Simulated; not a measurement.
# HSO₂ radical (SMILES [O]SO): single points off equilibrium

How do the functionals fare away from a minimum? The structure is a structure displaced at random from a GFN2-xTB minimum.

The runs use an electronic-structure code, Gaussian basis; single points in def2-TZVPP.

Correlated methods freeze the cores. Orbitals are unrestricted.

## Step 1: The starting structure

4 atoms, charge 0, spin multiplicity 2.

Atoms are counted from 1 here; the program's logs count them from 0.

Bond lengths: O1–S2 1.442 Å, S2–O3 1.672 Å, O3–H4 0.977 Å. Angles: O1–S2–O3 107.5°, S2–O3–H4 109.5°.

Geometry (Å):

```xyz
4

O    -1.1580    0.8569   -0.3860
S    -0.6261    0.1651    0.7622
O     0.7865   -0.5911    0.2846
H     0.9736   -0.3734   -0.6495
```

## Step 2: CCSD(T)/def2-TZVPP

Contents of run/in.yaml:

```yaml
crystal:
  periodic: [false, false, false]
  atoms:
    - {symbol: O, position_ang: [-1.158000, 0.856900, -0.386000]}
    - {symbol: S, position_ang: [-0.626100, 0.165100, 0.762200]}
    - {symbol: O, position_ang: [0.786500, -0.591100, 0.284600]}
    - {symbol: H, position_ang: [0.973600, -0.373400, -0.649500]}
basis:
  gaussian: {orbitals: def2-TZVPP}
magnetization: {spin_polarized: true, initial_magnetization: 1}
correlation: {method: ccsd_t}
scf: {omitted_lower_state_checks: [cluster_reference]}
output: {forces: true}
```

No record of the launch command was kept for these runs.

The log of the run, shortened:

```text
Functional definition: HF
  name "HF"
  cite "Fock, Z. Phys. 61, 126 (1930) doi:10.1007/BF01340294"
  parent pbe
[...]
737 factors; integrals over basis functions are off by at most 9.5e-4 eV
[...]
mean field -14908.49723843 eV, -547.8771681699 hartree, gradient 1.8e-6 eV, S^2 0.780285; 0 other end points of the search recorded, 0 dependent functions left out
7 core orbitals not correlated: weight in the atoms' cores, before any rotation towards them, 1.000 or more for the frozen orbitals, at most 0.000 for the correlated occupied ones
reference -14908.49723843 eV, -547.8771681699 hartree; 10, 9 occupied and 101, 102 virtual orbitals, 737 factors
second order -17.35096725 eV of doubles, -0.00000000 eV of singles
cycle   1  -17.01337880 eV  change    3.4e-1 eV  update   1.1e-1
[...]
cycle  14  -17.65210034 eV  change   -8.3e-7 eV  update   1.3e-6
perturbative correction -0.77981562 eV, -0.0286576955 hartree
[...]
working
[...]
Total energy: -14926.92915439 eV, -548.5545285879 hartree
Atom 0 at    -1.158000     0.856900    -0.386000 Å, force    -0.872567     1.001693    -1.454127 eV/Å
Atom 1 at    -0.626100     0.165100     0.762200 Å, force     1.489756    -1.227645     0.935853 eV/Å
Atom 2 at     0.786500    -0.591100     0.284600 Å, force    -0.296123     0.189615     0.031917 eV/Å
Atom 3 at     0.973600    -0.373400    -0.649500 Å, force    -0.321067     0.036338     0.486356 eV/Å
Dipole moment:     0.141900    -0.085034     0.036686 e Å
Checks for a lower state left out: cluster_reference
```

Wall time 80 s (4 threads, shared host); peak memory 1.9 GiB.

## Step 3: PBE0-D4/def2-TZVPP

run/in.yaml, as its differences from that of step 2:

```diff
@@ -10,4 +10,3 @@
 magnetization: {spin_polarized: true, initial_magnetization: 1}
-correlation: {method: ccsd_t}
-scf: {omitted_lower_state_checks: [cluster_reference]}
-output: {forces: true}
+hamiltonian: {xc: pbe0, dispersion: d4}
+output: {forces: true, orbitals: {seedname: orbitals}}
```

The log in run was not kept; the run's report gives a total energy of -14938.818985 eV.

Wall time 1.2 s (4 threads, shared host); peak memory 0.2 GiB.

## Step 4: wB97M-V/def2-TZVPP

run/in.yaml, as its differences from that of step 3:

```diff
@@ -10,3 +10,3 @@
 magnetization: {spin_polarized: true, initial_magnetization: 1}
-hamiltonian: {xc: pbe0, dispersion: d4}
-output: {forces: true, orbitals: {seedname: orbitals}}
+hamiltonian: {xc: {name: wB97M-V}}
+output: {forces: true}
```

The log in run was not kept; the run's report gives a total energy of -14945.145861 eV.

Run time: 3.9 s. Hardware: 4 threads, shared host; peak memory 0.31 GiB.

## Step 5: r2SCAN-D4/def2-TZVPP

run/in.yaml, as its differences from that of step 4:

```diff
@@ -10,3 +10,3 @@
 magnetization: {spin_polarized: true, initial_magnetization: 1}
-hamiltonian: {xc: {name: wB97M-V}}
+hamiltonian: {xc: r2scan, dispersion: d4}
 output: {forces: true}
```

The log of the run, shortened:

```text
Functional definition: r2SCAN
  name "r2SCAN"
  cite "Furness, Kaplan, Ning, Perdew & Sun, J. Phys. Chem. Lett. 11, 8208 (2020) doi:10.1021/acs.jpclett.0c02405"
  cite "Furness, Kaplan, Ning, Perdew & Sun, J. Phys. Chem. Lett. 11, 9248 (2020) doi:10.1021/acs.jpclett.0c03077"
  parent r2scan
[...]
645 factors; their error is unknown
[...]
mean field -14944.25952320 eV, -549.1914078949 hartree, gradient 8.1e-5 eV, S^2 0.756183; 0 other end points of the search recorded, 0 dependent functions left out
[...]
reference -14944.25953077 eV, -549.1914081727 hartree; 17, 16 occupied and 101, 102 virtual orbitals, 645 factors
Total energy: -14944.27140075 eV, -549.1918443865 hartree
Atom 0 at    -1.158000     0.856900    -0.386000 Å, force    -0.916472     1.028843    -1.449808 eV/Å
Atom 1 at    -0.626100     0.165100     0.762200 Å, force     1.382050    -1.171630     0.970652 eV/Å
Atom 2 at     0.786500    -0.591100     0.284600 Å, force    -0.202021     0.109546     0.089866 eV/Å
Atom 3 at     0.973600    -0.373400    -0.649500 Å, force    -0.263558     0.033240     0.389289 eV/Å
Dipole moment:     0.166109    -0.091186     0.006403 e Å
```

Run time: 2.2 s. Hardware: 4 threads, shared host; peak memory 0.17 GiB.

## Step 6: PBE-D4/def2-TZVPP

run/in.yaml, as its differences from that of step 5:

```diff
@@ -10,3 +10,3 @@
 magnetization: {spin_polarized: true, initial_magnetization: 1}
-hamiltonian: {xc: r2scan, dispersion: d4}
+hamiltonian: {xc: pbe, dispersion: d4}
 output: {forces: true}
```

The log in run was not kept; the run's report gives a total energy of -14938.364961 eV.

Run time: 1 s. Hardware: 4 threads, shared host; peak memory 0.13 GiB.

## Step 7: r2SCAN0-D4/def2-TZVPP

run/in.yaml, as its differences from that of step 6:

```diff
@@ -10,3 +10,3 @@
 magnetization: {spin_polarized: true, initial_magnetization: 1}
-hamiltonian: {xc: pbe, dispersion: d4}
+hamiltonian: {xc: {name: r2SCAN0}, dispersion: d4}
 output: {forces: true}
```

The log in run was not kept; the run's report gives a total energy of -14943.304906 eV.

Wall time 2.3 s (4 threads, shared host); peak memory 0.24 GiB.

## Step 8: HSE06-D4/def2-TZVPP

run/in.yaml, as its differences from that of step 7:

```diff
@@ -10,3 +10,3 @@
 magnetization: {spin_polarized: true, initial_magnetization: 1}
-hamiltonian: {xc: {name: r2SCAN0}, dispersion: d4}
+hamiltonian: {xc: hse06, dispersion: d4}
 output: {forces: true}
```

The log in run was not kept; the run's report gives a total energy of -14938.450463 eV.

It took 1.4 s on 4 threads, shared host; peak memory 0.21 GiB.

## Step 9: The levels compared

```csv
method,RMS force component (eV/Å),RMS error against CCSD(T) (eV/Å),angle to CCSD(T) forces (°),dipole (D)
CCSD(T),0.863,reference,reference,0.81
PBE0-D4,0.754,0.225,14.0,0.88
wB97M-V,0.753,0.209,12.6,0.86
r2SCAN-D4,0.842,0.065,4.1,0.91
PBE-D4,1.106,0.412,19.6,0.89
r2SCAN0-D4,0.705,0.434,30.0,0.89
HSE06-D4,0.757,0.217,13.4,0.88
```

Energy less the free neutral atoms in their ground states at the same level (atoms from separate runs):

Differences are taken before rounding.

```csv
method,rung,energy less atoms (eV),from CCSD(T) (eV)
PBE-D4,GGA,-14.081,-1.713
r2SCAN-D4,meta-GGA,-13.360,-0.993
PBE0-D4,hybrid,-13.048,-0.680
r2SCAN0-D4,hybrid,-12.524,-0.157
HSE06-D4,screened hybrid,-13.075,-0.707
wB97M-V,range-separated hybrid,-13.192,-0.825
Hartree-Fock,wavefunction,-6.643,+5.725
MP2,wavefunction,-13.113,-0.745
CCSD,wavefunction,-11.871,+0.496
CCSD(T),wavefunction,-12.367,0
```

What each level took, beside its miss in the forces (shared host):

```csv
method,time,RMS force error (eV/Å)
CCSD(T),80 s,0
PBE0-D4,1.2 s,0.225
wB97M-V,3.9 s,0.209
r2SCAN-D4,2.2 s,0.065
PBE-D4,1 s,0.412
r2SCAN0-D4,2.3 s,0.434
HSE06-D4,1.4 s,0.217
```

## Step 10: Summary of results

```
                                  quantity                                                                                               value
energy less free atoms, CCSD(T)/def2-TZVPP                                                                                          -12.367 eV
                       RMS force component                                                                0.705 to 1.106 eV/Å over the methods
                           RMS force error  PBE0-D4 0.225, wB97M-V 0.209, r2SCAN-D4 0.065, PBE-D4 0.412, r2SCAN0-D4 0.434, HSE06-D4 0.217 eV/Å
                    HOMO and LUMO, PBE0-D4                                                                                  -6.48 and -2.63 eV
                             T1 diagnostic                                                                                               0.020
```

**Reading.** Against CCSD(T) the functionals' energies less atoms differ by -1.713 to -0.157 eV, PBE-D4 by -1.713 eV. The reference is not at the basis limit: in triple zeta CCSD(T) underbinds, which counts against methods that bind more; the gaps are no ranking. On forces the order runs from r2SCAN-D4 to r2SCAN0-D4. Frozen-core CCSD(T) forces in triple zeta carry basis errors of their own, and this is one geometry, so small gaps rank nothing.
